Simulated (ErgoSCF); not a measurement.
**C2H7N (dimethylamine) at UBLYP/MIDI**

Aim: the vertical ionisation energy of C2H7N (dimethylamine) at UBLYP/MIDI, from 2 runs. 

The results are computed with ErgoSCF 3.8.

7 further runs of the same task are left out: 2 that didn't finish, 5 set aside as unsound or not needed.

**Experimental background.**

From NIST CCCBDB, for the gas: dipole moment 1.03 D.

The results are compared with them further down.

## 1. The system as given

The species is C2H7N (10 atoms), meant as a singlet with charge 0. SMILES: `CNC`. The shape is that of a PBE0-D4/def2-TZVP optimisation.

Bond lengths: C1–N2 1.445 Å, N2–C3 1.445 Å, C1–H4 1.092 Å, C1–H5 1.094 Å, C1–H6 1.104 Å, N2–H7 1.011 Å, C3–H8 1.094 Å, C3–H9 1.092 Å, C3–H10 1.104 Å. Some angles: C1–N2–C3 112.8°, C1–N2–H7 109.8°, C3–N2–H7 109.8°, N2–C1–H4 110.0°, N2–C1–H5 109.4°, N2–C1–H6 114.0°, N2–C3–H8 109.4°, N2–C3–H9 110.0°, N2–C3–H10 114.0°, H4–C1–H5 107.5°.

## 2. The energy at UBLYP/MIDI

Contents of mol.xyz:

```xyz
10

C     -0.856700     0.407300    -0.748800
N     -0.459900    -0.174400     0.512500
C      0.945800    -0.503900     0.558500
H     -1.910600     0.690500    -0.714000
H     -0.740700    -0.334800    -1.544500
H     -0.268400     1.295100    -1.038900
H     -0.689100     0.456900     1.268600
H      1.158300    -1.294800    -0.167100
H      1.207400    -0.885700     1.547500
H      1.613700     0.343700     0.326200
```

Contents of job.ego:

```
set_nthreads(1)
molecule "mol.xyz"
basis = "MIDI"
use_6_d_functions = 1
scf.use_diagonalization = 1
scf.starting_guess_disturbance = 0.02
scf.output_mulliken_pop = 1
scf.max_number_of_iterations = 150
tmpdir = "."
scf.force_unrestricted = 1
run "BLYP"
```

Command:

```sh
$ ergo job.ego
```

Output:

```text
[...]
INMA  use_6_d_functions := 1
[...]
INSC Energy   1 =        -79.17852980066
[...]
INDE E_LUMO =          0.06108986341
[...]
INSC Energy  26 =       -134.27533186359  ( diff     -0.000000000000796 )
[...]
RESC CONVERGED after  26 iterations.
RESC FINAL ENERGY:       -134.27533186359
RESC FINAL <S2> =          0.00000000000
[...]
INSC SCF: dipole_moment_x [atomic units] =       0.15224750
INSC SCF: dipole_moment_y [atomic units] =       0.36688343
INSC SCF: dipole_moment_z [atomic units] =       0.04572312
[...]
```

Wall time 6.3 s (1 thread of Intel Xeon Platinum 8488C (Sapphire Rapids), shared host); peak memory 0.26 GiB.

## 3. The doublet cation at the same level

Contents of geom.xyz:

```xyz
10

C     -0.856700     0.407300    -0.748800
N     -0.459900    -0.174400     0.512500
C      0.945800    -0.503900     0.558500
H     -1.910600     0.690500    -0.714000
H     -0.740700    -0.334800    -1.544500
H     -0.268400     1.295100    -1.038900
H     -0.689100     0.456900     1.268600
H      1.158300    -1.294800    -0.167100
H      1.207400    -0.885700     1.547500
H      1.613700     0.343700     0.326200
```

Contents of input.ego:

```
set_nthreads(1)
molecule "geom.xyz"
scf.max_number_of_iterations = 150
tmpdir = "."
spin_polarization = 1
scf.use_diagonalization = 1
use_6_d_functions = 1
scf.output_mulliken_pop = 1
basis = "MIDI"
charge = 1
scf.starting_guess_disturbance = 0.02
run "BLYP"
```

Command:

```sh
$ ergo input.ego
```

Output:

```text
[...]
INMA  use_6_d_functions := 1
[...]
INSC Energy   1 =        -77.04200848117
[...]
INDE E_LUMO =         -0.44829445221
[...]
INSC Energy  22 =       -133.97478891823  ( diff     -0.000000000014836 )
[...]
RESC CONVERGED after  22 iterations.
RESC FINAL ENERGY:       -133.97478891823
RESC FINAL <S2> =          0.75207423900
[...]
INSC SCF: dipole_moment_x [atomic units] =      -0.07005255
INSC SCF: dipole_moment_y [atomic units] =       0.30289843
INSC SCF: dipole_moment_z [atomic units] =       0.30768433
[...]
```

Wall time 6 s (1 thread of Intel Xeon Platinum 8488C (Sapphire Rapids), shared host); peak memory 0.26 GiB.

## 4. Results

Level: UBLYP/MIDI.

```
                                          quantity          value
                       singlet C2H7N: total energy  -134.27533 Eh
                      singlet C2H7N: dipole moment         1.02 D
                      doublet cation: total energy  -133.97479 Eh
                              doublet cation: ⟨S²⟩          0.752
vertical ionisation energy (to the doublet cation)       8.178 eV
```

In words: The vertical ionisation energy comes to 8.18 eV (789 kJ/mol). The measured dipole moment is 1.03 D (NIST CCCBDB); the computed value is 0.01 D (1.3 %) too low. Mulliken charges (doublet cation) run from -0.34 on C3 to +0.37 on H7.
